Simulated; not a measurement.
CsBr (CsCl type, Pm-3m), DFT-PBE with PAW potentials, all energies at zero smearing, with the estimated change up to a 700 eV cutoff added, with one set of potentials and settings (totals compare only within such a set). Cell of 2 atoms (1 Cs, 1 Br): -8457.484 eV.

| element | reference phase | E (eV/atom) |
|---|---|---|
| Cs | P6_3/mmc, 2 atoms in the cell | -5670.7673 |
| Br | Cmce, 4 atoms in the cell | -2783.1821 |

Formation energy per atom, worked out: (-8457.484 − 1×(-5670.7673) − 1×(-2783.1821))/2 = -1.767 eV/atom (-171 kJ per mol of atoms), at 0 K, without zero-point energy or fitted corrections.

Measured, for comparison: ΔH_f (eV/atom) -2.10 [room temperature; 298 K; as given in Amanda Wang, Ryan Kingsbury, Matthew McDermott et al., Scientific Reports (2021), doi:10.1038/s41598-021-94550-5] against -1.77. The calculation is for a static lattice.

The cell was relaxed with PBE under the symmetry of its start. The references are the lowest solids computed at this level, not always the standard phases. Spin–orbit coupling is left out wherever it is not named.

Potentials: the later of the program's two PAW sets.
